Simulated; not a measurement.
**HClO (triplet): correlated methods under varied settings at distance Cl1–H2 along a hydrogen transfer = 1.367 Å**

Aim: run HClO (triplet) at one geometry under a spread of methods and options, and see what each costs and gives.

Program: an electronic-structure code, Gaussian basis. Level of theory: the settings change from run to run. These are calculated values, not measurements.

10 further runs of the same task are left out: 10 that didn't finish.

### 1 The system

The geometry derives from fragments relaxed apart (PBE0/def2-TZVP) and kept rigid, so it is no stationary point. A hydrogen atom is moved between rigid fragments.

3 atoms, charge 0, spin multiplicity 3.

Atoms are counted from 1 here; the program's logs count them from 0.

Bond lengths: Cl1–H2 1.367 Å.

### 2 HF/6-31G

The input, in.yaml:

```yaml
crystal:
  periodic: [false, false, false]
  atoms:
    - {symbol: Cl, position_ang: [0.000000, 0.000000, -1.418000]}
    - {symbol: H, position_ang: [0.000000, 0.000000, -0.051000]}
    - {symbol: O, position_ang: [0.000000, 0.000000, 1.469000]}
basis:
  gaussian: {orbitals: 6-31G}
magnetization: {spin_polarized: true, initial_magnetization: 2}
hamiltonian: {xc: hf}
accuracy: high
scf: {lower_state_search: full}
output: {orbitals: {seedname: orbitals}}
```

The run is started by

```sh
$ dft run in.yaml --threads 1 --pin off --events-out ev --progress --plain --max-ram 2393MiB
```

Log:

```text
Functional definition: HF
  name "HF"
  cite "Fock, Z. Phys. 61, 126 (1930) doi:10.1007/BF01340294"
  parent pbe
  exchange = exact_x
  correlation = 0
422 factors; integrals over basis functions are off by at most 4.1e-9 eV
mean field evaluation 1: about -14551.2745 eV, gradient 1.2e1 eV
mean field evaluation 2: about -14551.2897 eV, gradient 1.2e1 eV
mean field evaluation 4: about -14552.6797 eV, gradient 1.5e0 eV
mean field evaluation 8: about -14552.7223 eV, gradient 5.8e-4 eV
mean field evaluation 16: about -14552.7224 eV, gradient 9.7e-9 eV
mean field evaluation 32: about -14552.5382 eV, gradient 3.9e-1 eV
mean field evaluation 64: about -14552.5429 eV, gradient 2.4e-7 eV
mean field evaluation 96: about -14552.7224 eV, gradient 1.9e-8 eV
mean field -14552.72237009 eV, -534.8026829112 hartree, gradient 1.1e-8 eV, S^2 2.007621; 6 other end points of the search recorded, 0 dependent functions left out
reference -14552.72237009 eV, -534.8026829112 hartree; 14, 12 occupied and 10, 12 virtual orbitals, 422 factors
Total energy: -14552.72237009 eV, -534.8026829112 hartree
```

Run time: 0.72 s. Hardware: 1 thread of Intel Xeon Platinum 8175M at 2.50GHz, shared host.

From the report: ⟨S²⟩ of the determinant 2.008 (pure triplet: 2.00).

### 3 MP2 on UHF/def2-SVP

The input, in.yaml:

```yaml
crystal:
  periodic: [false, false, false]
  atoms:
    - {symbol: Cl, position_ang: [0.000000, 0.000000, -1.418000]}
    - {symbol: H, position_ang: [0.000000, 0.000000, -0.051000]}
    - {symbol: O, position_ang: [0.000000, 0.000000, 1.469000]}
basis:
  gaussian: {orbitals: def2-SVP}
magnetization: {spin_polarized: true, initial_magnetization: 2}
correlation: {method: mp2, electrons: outside_noble_gas}
scf: {lower_state_search: light}
```

Launched as before.

Log, shortened:

```text
Functional definition: HF
  name "HF"
  cite "Fock, Z. Phys. 61, 126 (1930) doi:10.1007/BF01340294"
  parent pbe
[...]
337 factors; integrals over basis functions are off by at most 1.6e-3 eV
[...]
mean field -14548.32825697 eV, -534.6412022327 hartree, gradient 9.0e-6 eV, S^2 2.008801; 10 other end points of the search recorded, 0 dependent functions left out
6 core orbitals not correlated: weight in the atoms' cores, before any rotation towards them, 1.000 or more for the frozen orbitals, at most 0.000 for the correlated occupied ones
reference -14548.32825697 eV, -534.6412022327 hartree; 8, 6 occupied and 23, 25 virtual orbitals, 337 factors
second order -6.84156092 eV of doubles, -0.00000000 eV of singles
Total energy: -14555.16981789 eV, -534.8926249592 hartree
```

It took 1.2 s on 1 thread of Intel Xeon Platinum 8175M at 2.50GHz, shared host.

From the report: ⟨S²⟩ of the determinant 2.009 (pure triplet: 2.00).

### 4 CCSD(T) on UHF/cc-pVDZ

Changes to in.yaml since step 3:

```diff
@@ -7,5 +7,5 @@
 basis:
-  gaussian: {orbitals: def2-SVP}
+  gaussian: {orbitals: cc-pVDZ}
 magnetization: {spin_polarized: true, initial_magnetization: 2}
-correlation: {method: mp2, electrons: outside_noble_gas}
-scf: {lower_state_search: light}
+correlation: {method: ccsd_t, electrons: outside_noble_gas}
+accuracy: high
```

Same command.

Log, shortened:

```text
Functional definition: HF
  name "HF"
  cite "Fock, Z. Phys. 61, 126 (1930) doi:10.1007/BF01340294"
  parent pbe
[...]
682 factors; integrals over basis functions are off by at most 2.9e-9 eV
[...]
mean field -14554.46020972 eV, -534.8665473398 hartree, gradient 1.5e-8 eV, S^2 2.008333; 9 other end points of the search recorded, 0 dependent functions left out
determinant -14554.46020972 eV, -534.8665473398 hartree, with singles and doubles -14562.20967304 eV, -535.1513348639 hartree
determinant -14554.22400406 eV, -534.8578669418 hartree, with singles and doubles -14562.05241822 eV, -535.1455558560 hartree
determinant -14554.46020972 eV, -534.8665473398 hartree, with singles and doubles -14562.21054073 eV, -535.1513667510 hartree
determinant -14554.22400406 eV, -534.8578669418 hartree, with singles and doubles -14562.05350427 eV, -535.1455957674 hartree
6 core orbitals not correlated: weight in the atoms' cores, before any rotation towards them, 1.000 or more for the frozen orbitals, at most 0.000 for the correlated occupied ones
reference -14554.46020972 eV, -534.8665473398 hartree; 8, 6 occupied and 23, 25 virtual orbitals, 682 factors
second order -6.92018548 eV of doubles, -0.00000000 eV of singles
cycle   1  -7.75032256 eV  change    8.4e-6 eV  update   4.5e-6
[...]
cycle  14  -7.75031860 eV  change  -5.7e-10 eV  update   1.6e-9
perturbative correction -0.10739020 eV, -0.0039465171 hartree
Total energy: -14562.31791852 eV, -535.1553128120 hartree
```

Wall time 6 s (1 thread of Intel Xeon Platinum 8175M at 2.50GHz, shared host).

From the report: ⟨S²⟩ of the determinant 2.008 (pure triplet: 2.00); correlation -7.8577 eV; T1 0.009; largest double amplitude 0.04.

### 5 BCCD on ROHF/def2-mTZVP

The input, in.yaml:

```yaml
crystal:
  periodic: [false, false, false]
  atoms:
    - {symbol: Cl, position_ang: [0.000000, 0.000000, -1.418000]}
    - {symbol: H, position_ang: [0.000000, 0.000000, -0.051000]}
    - {symbol: O, position_ang: [0.000000, 0.000000, 1.469000]}
basis:
  gaussian: {orbitals: def2-mTZVP}
magnetization: {spin_polarized: false, initial_magnetization: 2}
correlation: {method: bccd, electrons: valence, diis_vectors: 12}
```

The command is unchanged.

Log, shortened:

```text
Functional definition: HF
  name "HF"
  cite "Fock, Z. Phys. 61, 126 (1930) doi:10.1007/BF01340294"
  parent pbe
[...]
432 factors; integrals over basis functions are off by at most 7.9e-4 eV
[...]
mean field -14554.78561216 eV, -534.8785056590 hartree, gradient 1.4e-6 eV, S^2 2.000000; 7 other end points of the search recorded, 0 dependent functions left out
[...]
determinant -14554.78561216 eV, -534.8785056590 hartree, with singles and doubles -14562.90015244 eV, -535.1767095138 hartree
determinant -14554.56602633 eV, -534.8704360285 hartree, with singles and doubles -14562.81949449 eV, -535.1737453890 hartree
determinant -14554.78561216 eV, -534.8785056590 hartree, with singles and doubles -14562.93635704 eV, -535.1780400086 hartree
determinant -14554.56602633 eV, -534.8704360285 hartree, with singles and doubles -14562.85727667 eV, -535.1751338585 hartree
6 core orbitals not correlated: weight in the atoms' cores, before any rotation towards them, 1.000 or more for the frozen orbitals, at most 0.000 for the correlated occupied ones
reference -14554.78561216 eV, -534.8785056590 hartree; 8, 6 occupied and 35, 37 virtual orbitals, 432 factors
second order -7.21452999 eV of doubles, -0.10764017 eV of singles
cycle   1  -8.14593356 eV  change    4.8e-3 eV  update   3.3e-3
[...]
cycle   8  -8.14455272 eV  change    3.9e-6 eV  update   1.1e-5
Total energy: -14562.93016488 eV, -535.1778124509 hartree
```

Wall time 6.5 s (1 thread of Intel Xeon Platinum 8175M at 2.50GHz, shared host).

From the report: correlation -8.1446 eV; largest double amplitude 0.04.

### 6 HF/cc-pVDZ

Changes to in.yaml since step 5:

```diff
@@ -7,4 +7,5 @@
 basis:
-  gaussian: {orbitals: def2-mTZVP}
+  gaussian: {orbitals: cc-pVDZ}
 magnetization: {spin_polarized: false, initial_magnetization: 2}
-correlation: {method: bccd, electrons: valence, diis_vectors: 12}
+hamiltonian: {xc: hf}
+output: {forces: true, orbitals: {seedname: orbitals}}
```

Launched as before.

Log, shortened:

```text
Functional definition: HF
  name "HF"
  cite "Fock, Z. Phys. 61, 126 (1930) doi:10.1007/BF01340294"
  parent pbe
[...]
365 factors; integrals over basis functions are off by at most 1.4e-3 eV
[...]
mean field -14554.30567939 eV, -534.8608684550 hartree, gradient 8.4e-6 eV, S^2 2.000000; 3 other end points of the search recorded, 0 dependent functions left out
[...]
reference -14554.30567939 eV, -534.8608684550 hartree; 14, 12 occupied and 23, 25 virtual orbitals, 365 factors
Total energy: -14554.30567939 eV, -534.8608684550 hartree
Atom 0 at     0.000000     0.000000    -1.418000 Å, force    -0.000000    -0.000000     1.246774 eV/Å
Atom 1 at     0.000000     0.000000    -0.051000 Å, force     0.000000     0.000000    -2.849887 eV/Å
Atom 2 at     0.000000     0.000000     1.469000 Å, force     0.000000     0.000000     1.603113 eV/Å
Dipole moment:    -0.000000    -0.000000     0.617956 e Å
```

Wall time 0.75 s (1 thread of Intel Xeon Platinum 8175M at 2.50GHz, shared host).

### 7 CCSD(T)/aug-cc-pVDZ

The input, in.yaml:

```yaml
crystal:
  periodic: [false, false, false]
  atoms:
    - {symbol: Cl, position_ang: [0.000000, 0.000000, -1.418000]}
    - {symbol: H, position_ang: [0.000000, 0.000000, -0.051000]}
    - {symbol: O, position_ang: [0.000000, 0.000000, 1.469000]}
basis:
  gaussian: {orbitals: aug-cc-pVDZ}
magnetization: {spin_polarized: true, initial_magnetization: 2}
hamiltonian: {xc: {name: PBE0}}
correlation: {method: ccsd_t, electrons: outside_noble_gas}
scf: {lower_state_search: full}
output: {forces: true}
```

The command is unchanged.

Log, shortened:

```text
Functional definition: PBE0
  name "PBE0"
  cite "Adamo & Barone, J. Chem. Phys. 110, 6158 (1999) doi:10.1063/1.478522"
  cite "Perdew, Burke & Ernzerhof, Phys. Rev. Lett. 77, 3865 (1996) doi:10.1103/PhysRevLett.77.3865"
  parent pbe
[...]
570 factors; integrals over basis functions are off by at most 1.2e-3 eV
[...]
mean field -14575.92437813 eV, -535.6553409799 hartree, gradient 4.2e-6 eV, S^2 2.005313; 9 other end points of the search recorded, 0 dependent functions left out
6 core orbitals not correlated: weight in the atoms' cores, before any rotation towards them, 1.000 or more for the frozen orbitals, at most 0.000 for the correlated occupied ones
reference -14554.23553860 eV, -534.8582908284 hartree; 8, 6 occupied and 45, 47 virtual orbitals, 570 factors
second order -7.87426974 eV of doubles, -0.24742974 eV of singles
cycle   1  -8.49266827 eV  change   -3.7e-1 eV  update   7.4e-2
[...]
cycle  19  -8.76200657 eV  change   -7.1e-9 eV  update   2.8e-8
perturbative correction -0.20449520 eV, -0.0075150598 hartree
[...]
Total energy: -14563.20204037 eV, -535.1878036906 hartree
Atom 0 at     0.000000     0.000000    -1.418000 Å, force     0.000000    -0.000000     0.731821 eV/Å
Atom 1 at     0.000000     0.000000    -0.051000 Å, force     0.000000     0.000000    -1.952829 eV/Å
Atom 2 at     0.000000     0.000000     1.469000 Å, force     0.000000     0.000000     1.221008 eV/Å
Dipole moment:    -0.000000     0.000000     0.538902 e Å
```

It took 29 s on 1 thread of Intel Xeon Platinum 8175M at 2.50GHz, shared host; peak memory 0.29 GiB.

From the report: ⟨S²⟩ of the determinant 2.005 (pure triplet: 2.00); correlation -8.9665 eV; T1 0.023; largest double amplitude 0.03. The orbitals are Kohn-Sham ones, so correlation energy and T1 don't compare with those on Hartree-Fock orbitals.

### 8 CCSDT(Q) on UHF/6-31G

The input, in.yaml:

```yaml
crystal:
  periodic: [false, false, false]
  atoms:
    - {symbol: Cl, position_ang: [0.000000, 0.000000, -1.418000]}
    - {symbol: H, position_ang: [0.000000, 0.000000, -0.051000]}
    - {symbol: O, position_ang: [0.000000, 0.000000, 1.469000]}
basis:
  gaussian: {orbitals: 6-31G}
magnetization: {spin_polarized: true, initial_magnetization: 2}
correlation: {method: ccsdt_q, electrons: all}
accuracy: high
```

The command is unchanged.

Log, shortened:

```text
Functional definition: HF
  name "HF"
  cite "Fock, Z. Phys. 61, 126 (1930) doi:10.1007/BF01340294"
  parent pbe
[...]
422 factors; integrals over basis functions are off by at most 4.1e-9 eV
[...]
mean field -14552.72237009 eV, -534.8026829112 hartree, gradient 1.1e-8 eV, S^2 2.007621; 9 other end points of the search recorded, 0 dependent functions left out
determinant -14552.72237009 eV, -534.8026829112 hartree, with singles and doubles -14556.00137944 eV, -534.9231842822 hartree
determinant -14552.54290932 eV, -534.7960878495 hartree, with singles and doubles -14555.93909531 eV, -534.9208953828 hartree
determinant -14552.72237009 eV, -534.8026829112 hartree, with singles and doubles -14556.00137392 eV, -534.9231840796 hartree
determinant -14552.54290932 eV, -534.7960878495 hartree, with singles and doubles -14555.93984052 eV, -534.9209227689 hartree
reference -14552.72237009 eV, -534.8026829112 hartree; 14, 12 occupied and 10, 12 virtual orbitals, 422 factors
second order -2.81754773 eV of doubles, -0.00000000 eV of singles
cycle   1  -3.13208507 eV  change   -3.1e-1 eV  update   4.5e-2
[...]
cycle  29  -3.32141832 eV  change  -9.1e-11 eV  update   2.1e-9
perturbative correction -0.00152085 eV, -0.0000558900 hartree
Total energy: -14556.04530925 eV, -534.9247986731 hartree
```

Wall time 37 s (1 thread of Intel Xeon Platinum 8175M at 2.50GHz, shared host); peak memory 0.82 GiB.

From the report: ⟨S²⟩ of the determinant 2.008 (pure triplet: 2.00); correlation -3.3229 eV; T1 0.007; largest double amplitude 0.06.

### 9 The runs in one table

Where basis and cores are those of an earlier UCCSDT(Q)/cc-pVDZ run (-14562.3410 eV), and the state is the same kind, the miss against it is given.

```csv
level,correlated,functions,energy (eV),from UCCSDT(Q) (meV),time
HF/6-31G,,24,-14552.7224,,0.72 s
MP2 on UHF/def2-SVP,outside noble gas,37,-14555.1698,,1.2 s
CCSD(T) on UHF/cc-pVDZ,outside noble gas,37,-14562.3179,23.1,6 s
BCCD on ROHF/def2-mTZVP,valence,49,-14562.9302,,6.5 s
HF/cc-pVDZ,,37,-14554.3057,8035.3,0.75 s
CCSD(T)/aug-cc-pVDZ (on PBE0 orbitals),outside noble gas,59,-14563.2020,,29 s
CCSDT(Q) on UHF/6-31G,all,24,-14556.0453,,37 s
```

### 10 What came out

| quantity | value |
| --- | --- |
| runs | 7 |
| quickest | HF/6-31G, 0.72 s |
| slowest | CCSDT(Q) on UHF/6-31G, 37 s |

In words: Total energies in different bases, with other cores or another treatment of relativity can't be set against each other. CCSDT(Q) on UHF/6-31G took 51 times as long as HF/6-31G; the jobs differ in more than the method. Hartree-Fock, CASSCF and CASCI lack dynamic correlation by design.
